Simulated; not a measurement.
With the unnamed program at the PBE level (PAW), CdTe in the zinc blende structure (F-43m) relaxes to a = 6.618 Å. Te has 4 nearest neighbours from 2.87 Å (tetrahedral); Cd has 4 nearest neighbours from 2.87 Å (tetrahedral). Against the elements it lies at -0.46 eV/atom, with no fitted shifts.

It is gapped at this level: 0.58 eV (direct). The valence maximum lies at Γ and the conduction minimum at Γ. The electron mass is 0.053 mₑ (isotropic).

The bulk modulus is 35.1 GPa.

Measured, for comparison: gap (eV) 1.63 [direct; static lattice; as given in Anna Miglio, Véronique Brousseau-Couture, Emile Godbout et al., npj Computational Materials (2020), arXiv:2011.12765] against 0.58 (no spin–orbit coupling); a (Å) 6.480 [room temperature; as given in M J Lucero, T M Henderson, G E Scuseria, Journal of Physics Condensed Matter (2012), arXiv:1111.4515] against 6.618; B₀ (GPa) 43.7 [room temperature; as given in arXiv:2303.01780] against 35.1. The calculation is for a static lattice.

The cell was relaxed with PBE under the symmetry of its start. The references are the lowest solids computed at this level, not always the standard phases. Scalar-relativistic: spin–orbit coupling is off unless named, which matters more the heavier the elements.

Potentials: the later of the program's two PAW sets.
